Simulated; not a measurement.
With PBEsol in a plane-wave PAW code, ZrB$_{2}$ in the hexagonal phase (P6/mmm; Zr on 1a, B on 2d) relaxes to a = 3.155 Å, c = 3.507 Å. Against the elements it lies at -1080 meV/atom, with no fitted shifts.

Electronic character: metallic (no gap). Gap from PBEsol with spin–orbit coupling: none (metallic).

An equation-of-state fit gives a bulk modulus of 250 GPa. The relaxed-ion elastic constants in GPa are C11 = 587, C12 = 56.1, C13 = 129, C33 = 454, C44 = 266. The elastic constants imply a Debye temperature near 947 K. The highest mode at Γ lies at 786 cm⁻¹.

Measured, for comparison: a (Å) 3.170 [room temperature; as given in Yanhui Zhang, Alessandro Lunghi, Stefano Sanvito, Acta Materialia (2020), arXiv:1911.03307] against 3.155; c (Å) 3.532 [room temperature; as given in Yanhui Zhang, Alessandro Lunghi, Stefano Sanvito, Acta Materialia (2020), arXiv:1911.03307] against 3.507; C11 (GPa) 568 [room temperature; as given in Yanhui Zhang, Alessandro Lunghi, Stefano Sanvito, Acta Materialia (2020), arXiv:1911.03307] against 587. The calculation is for a static lattice.

The cell was relaxed with PBEsol under the symmetry of its start; of distortions, only those at the zone centre were tested. No spin polarisation was allowed. As this level gives no gap, shear constants depend on the k-mesh and smearing (Fermi–Dirac, 0.1 eV here). As this level gives no gap, phonon frequencies hold no LO–TO term and depend on the k-mesh and smearing (Fermi–Dirac, 0.1 eV here). The references are the lowest solids computed at this level, not always the standard phases. Spin–orbit coupling is left out wherever it is not named.

Potentials: the later of the program's two PAW sets.
